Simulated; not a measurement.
**SiN (sextet): inputs that go wrong**

3 inputs are run for SiN (sextet) as typed; the log has to tell whether the result can be used and what must change.

Program: an electronic-structure code, Gaussian basis. Level of theory: the settings change from run to run. These are calculated values, not measurements.

15 further runs of the same task are left out: 4 that didn't finish, 11 set aside as unsound or not needed.

### Step 1. The system

The geometry is a PBE0/def2-TZVP stationary point (not a proven minimum) of the parent state, kept for this charge and spin.

2 atoms, charge 0, spin multiplicity 6.

Atoms are counted from 1 here; the program's logs count them from 0.

Bond lengths: Si1–N2 1.889 Å.

Coordinates:

| atom | x (Å) | y (Å) | z (Å) |
| --- | --- | --- | --- |
| Si1 | 0.0000 | 0.0000 | 0.0000 |
| N2 | 0.0000 | 0.0000 | 1.8891 |

### Step 2. Try 1

in.yaml reads:

```yaml
crystal:
  periodic: [false, false, false]
  atoms:
    - {symbol: Si, position_ang: [0.000000, 0.000000, 0.000000]}
    - {symbol: N, position_ang: [0.000000, 0.000000, 1.889128]}
basis:
  gaussian: {orbitals: def2-SVP, fitting: {mean_field: def2-universal-jkfit}}
magnetization: {spin_polarized: false, initial_magnetization: 5}
correlation: {active_space: {ras: {orbitals: [2, 5, 19], electrons: 29, max_holes: 2, max_particles: 2}, fixed_orbitals: true}}
```

Started as:

```console
$ dft run in.yaml --threads 1 --pin off --events-out ev --progress --plain --max-ram 2393MiB
```

The program printed:

```text
Functional definition: HF
  name "HF"
  cite "Fock, Z. Phys. 61, 126 (1930) doi:10.1007/BF01340294"
  parent pbe
  exchange = exact_x
  correlation = 0
205 factors; integrals over basis functions are off by at most 7.4e-2 eV
mean field evaluation 1: about -9333.4614 eV, gradient 1.2e1 eV
mean field evaluation 2: about -9334.1868 eV, gradient 8.9e0 eV
mean field evaluation 4: about -9334.4911 eV, gradient 7.5e-1 eV
mean field evaluation 8: about -9334.5144 eV, gradient 5.5e-1 eV
mean field evaluation 16: about -9334.4959 eV, gradient 4.0e-1 eV
mean field -9334.52677022 eV, -343.0375316360 hartree, gradient 1.1e-6 eV, S^2 8.750000; 2 other end points of the search recorded, 0 dependent functions left out
reference -9334.52677022 eV, -343.0375316360 hartree; 13, 8 occupied and 19, 24 virtual orbitals, 205 factors
Error: 29 electrons in 26 orbitals form no window around the highest filled level of the reference
```

Wall time 0.18 s (1 thread of Arm Neoverse V1, shared host).

Diagnosis: The run stopped with an error. The electron count of the restricted space is wrong. To mend it, count the correlated electrons again.

### Step 3. Try 2

in.yaml reads:

```yaml
crystal:
  periodic: [false, false, false]
  atoms:
    - {symbol: Si, position_ang: [0.000000, 0.000000, 0.000000]}
    - {symbol: N, position_ang: [0.000000, 0.000000, 1.889128]}
basis:
  gaussian: {orbitals: "6-31G*"}
magnetization: {spin_polarized: false, initial_magnetization: 5}
correlation: {active_space: {ras: {orbitals: [8, 5, 21], electrons: 41, max_holes: 2, max_particles: 2}, fixed_orbitals: true}}
accuracy: high
```

The command is unchanged.

The program printed:

```text
Functional definition: HF
  name "HF"
  cite "Fock, Z. Phys. 61, 126 (1930) doi:10.1007/BF01340294"
  parent pbe
  exchange = exact_x
  correlation = 0
581 factors; integrals over basis functions are off by at most 3.6e-9 eV
mean field evaluation 1: about -9336.8267 eV, gradient 1.2e1 eV
mean field evaluation 2: about -9336.8688 eV, gradient 1.2e1 eV
mean field evaluation 4: about -9337.9552 eV, gradient 1.4e0 eV
mean field evaluation 8: about -9337.9791 eV, gradient 2.9e-1 eV
mean field evaluation 16: about -9337.9977 eV, gradient 1.3e-5 eV
mean field evaluation 32: about -9337.9138 eV, gradient 6.9e-1 eV
mean field -9337.99771960 eV, -343.1650866731 hartree, gradient 2.5e-8 eV, S^2 8.750000; 2 other end points of the search recorded, 0 dependent functions left out
reference -9337.99771960 eV, -343.1650866731 hartree; 13, 8 occupied and 21, 26 virtual orbitals, 581 factors
Error: 41 electrons in 34 orbitals form no window around the highest filled level of the reference
```

Wall time 0.36 s (1 thread of Arm Neoverse V1, shared host).

**Diagnosis.** The run stopped with an error. The electron count of the restricted space is wrong. Fix: count the correlated electrons again.

### Step 4. Try 3

in.yaml reads:

```yaml
crystal:
  periodic: [false, false, false]
  atoms:
    - {symbol: Si, position_ang: [0.000000, 0.000000, 0.000000]}
    - {symbol: N, position_ang: [0.000000, 0.000000, 1.889128]}
basis:
  gaussian: {orbitals: "6-31++G**"}
magnetization: {spin_polarized: false, initial_magnetization: 5}
correlation: {method: fic_mrcisd_q, electrons: valence, active_space: {window: {electrons: 11, orbitals: 2}}}
```

Same command.

The program printed:

```text
Functional definition: HF
  name "HF"
  cite "Fock, Z. Phys. 61, 126 (1930) doi:10.1007/BF01340294"
  parent pbe
  exchange = exact_x
  correlation = 0
362 factors; integrals over basis functions are off by at most 1.4e-3 eV
mean field evaluation 1: about -9336.6223 eV, gradient 1.1e1 eV
mean field evaluation 2: about -9336.6667 eV, gradient 1.1e1 eV
mean field evaluation 4: about -9338.0206 eV, gradient 1.8e0 eV
mean field evaluation 8: about -9338.0527 eV, gradient 3.9e-1 eV
mean field evaluation 16: about -9338.0868 eV, gradient 1.1e-2 eV
mean field evaluation 32: about -9337.9865 eV, gradient 6.9e-1 eV
mean field -9338.08680797 eV, -343.1683606103 hartree, gradient 2.6e-6 eV, S^2 8.750000; 2 other end points of the search recorded, 0 dependent functions left out
reference -9338.08680797 eV, -343.1683606103 hartree; 13, 8 occupied and 29, 34 virtual orbitals, 362 factors
Error: 11 electrons in 2 orbitals form no window around the highest filled level of the reference
```

Run time: 0.3 s. Hardware: 1 thread of Arm Neoverse V1, shared host.

Diagnosis: The run stopped with an error. The active window can't be built from these electrons and orbitals. Fix: choose counts that fit the spin, the electrons and the basis.

### Step 5. Summary

| try | level | ended | cause | time |
| --- | --- | --- | --- | --- |
| 1 | CISD/def2-SVP | stopped by an error | the electron count of the restricted space is wrong | 0.18 s |
| 2 | CISD/6-31G* | stopped by an error | the electron count of the restricted space is wrong | 0.36 s |
| 3 | MRCISD+Q(11,2)/6-31++G** | stopped by an error | the active window can't be built from these electrons and orbitals | 0.3 s |

3 stopped by an error.
